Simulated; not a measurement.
Question: Bi2Te3 in space group R-3m (No. 166; Bi on 6c, Te on 3a, Te on 6c) is relaxed with LDA in a plane-wave PAW code. What lattice parameters of the conventional cell result?

Answer: a = 4.354 Å, c = 29.869 Å.

Question: Give the free coordinates with the occupied sites.

Answer: In one choice of origin and axes:

```json
[
 {"atom": "Bi", "site": "6c", "symmetry": "3m", "x": "0.0000", "y": "0.0000", "z": "0.4003"},
 {"atom": "Te", "site": "3a", "symmetry": "-3m", "x": "0.0000", "y": "0.0000", "z": "0.0000"},
 {"atom": "Te", "site": "6c", "symmetry": "3m", "x": "0.0000", "y": "0.0000", "z": "0.2090"}
]
```

Question: Is it a metal or does it have a gap at this level?

Answer: A gap of 0.15 eV, direct.

Measured, for comparison: a (Å) 4.386 [temperature not stated; as given in Xin Luo, Michael B. Sullivan, Su Ying Quek, Physical Review B (2012), arXiv:1308.1523] against 4.354; c (Å) 30.497 [temperature not stated; as given in Xin Luo, Michael B. Sullivan, Su Ying Quek, Physical Review B (2012), arXiv:1308.1523] against 29.869. The calculation is for a static lattice.

The LDA relaxation kept the symmetry of its start; of distortions, only those at the zone centre were tested. A crystal of weakly bound layers computed without a dispersion correction: the cell and the soft elastic constants depend strongly on that. Scalar-relativistic: spin–orbit coupling is off unless named, which matters more the heavier the elements.

Potentials: the later of the program's two PAW sets.
